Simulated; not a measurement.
Hf (hcp (Mg type)): measured values beside static-lattice DFT from the program (plane waves, PAW), each functional on its own relaxed cell.

Basis and source of the measured values:
- V: static lattice; 0 K; as given in K. Lejaeghere, V. Van Speybroeck, G. Van Oost et al., Critical reviews in solid state and materials sciences (2013), arXiv:1204.2733
- B₀: static lattice; 0 K; zero-point energy and finite temperature contributions removed; as given in Vázquez-Parga, Fernández-Martínez, Viñes, J. Chem. Theory Comput. (2023), doi:10.1021/acs.jctc.3c00612

```
quantity     measured    PBE  r²SCAN  r²SCAN+D4
-----------  --------  -----  ------  ---------
V (Å³/atom)         ?  22.54   22.35      22.26
B₀ (GPa)            ?    107     110        111
```

**Question.** Some entries are withheld; supply them.

**Answer.** 
- V (Å³/atom), measured: 22.30
- B₀ (GPa), measured: 110

Errors where the measurement is reduced to the static lattice: V: PBE 1.1 %, r²SCAN 0.2 %, r²SCAN+D4 -0.2 %; B₀: PBE -2.3 %, r²SCAN 0.7 %, r²SCAN+D4 1.3 %.

All cells were relaxed under the symmetry of their starts (and spin orders); stability against distortions was not tested throughout. Rows with no word on spin ran without spin polarisation. Scalar-relativistic: spin–orbit coupling is off unless named, which matters more the heavier the elements.

Potentials: the later of the program's two PAW sets.

The program is a plane-wave DFT code.
